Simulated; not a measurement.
Relaxed-ion elastic tensor of Sr (fcc (Cu type), Fm-3m) in GPa (Voigt order), LDA (plane waves, PAW); density 3.01 g/cm³, 48.36 Å³ per atom.

```json
[
 {"": "1", "1": "16.9", "2": "12.5", "3": "12.5", "4": "0.0", "5": "0.0", "6": "0.0"},
 {"": "2", "1": "12.5", "2": "16.9", "3": "12.5", "4": "0.0", "5": "0.0", "6": "0.0"},
 {"": "3", "1": "12.5", "2": "12.5", "3": "16.9", "4": "0.0", "5": "0.0", "6": "0.0"},
 {"": "4", "1": "0.0", "2": "0.0", "3": "0.0", "4": "13.9", "5": "0.0", "6": "0.0"},
 {"": "5", "1": "0.0", "2": "0.0", "3": "0.0", "4": "0.0", "5": "13.9", "6": "0.0"},
 {"": "6", "1": "0.0", "2": "0.0", "3": "0.0", "4": "0.0", "5": "0.0", "6": "13.9"}
]
```

Task: Is the crystal mechanically stable?

Result: Yes: the smallest eigenvalue of C is 4.4 GPa.

Task: Work out the Voigt, Reuss and Hill averages.

Result: K_V = 14.0, K_R = 14.0, K_H = 14.0; G_V = 9.2, G_R = 4.5, G_H = 6.9 GPa.

Task: Give Young's modulus, Poisson's ratio, Pugh's ratio and the universal anisotropy index.

Result: E = 9KG/(3K + G) = 17.7 GPa; ν = 0.29; K/G = 2.04 (ductile by the Pugh limit of 1.75); A_U = 5G_V/G_R + K_V/K_R − 6 = 5.31.

Task: Estimate the sound speeds and the Debye temperature.

Result: v_l = √((K + 4G/3)/ρ) = 2770 m/s, v_t = √(G/ρ) = 1510 m/s, mean 1680 m/s; Θ = (h/k)(3n/4πV)^(1/3) v_m = 138 K.

Task: Give the Zener ratio and Young's modulus along [100], [110] and [111].

Result: A = 2C44/(C11 − C12) = 6.26; 1/E = S11 − 2(S11 − S12 − S44/2)Γ with Γ = 0, 1/4, 1/3 gives 6.3, 15.8, 31.3 GPa.

Task: Solve the Christoffel equation for the three sound speeds along [100], [110], [111].

Result: Eigenvalues of C_ijkl n_j n_l equal ρv². In km/s, slowest first: [100] 2.15, 2.15, 2.37; [110] 0.86, 2.15, 3.08; [111] 1.43, 1.43, 3.29.

The LDA relaxation kept the symmetry of its start. The volume lies 12 % below the measured one (static lattice; 0 K; as given in Gábor I. Csonka, John P. Perdew, Adrienn Ruzsinszky et al., Physical Review B (2009), arXiv:0903.4037). As this level gives no gap, shear constants depend on the k-mesh and smearing (Fermi–Dirac, 0.1 eV here).

Potentials: the later of the program's two PAW sets.
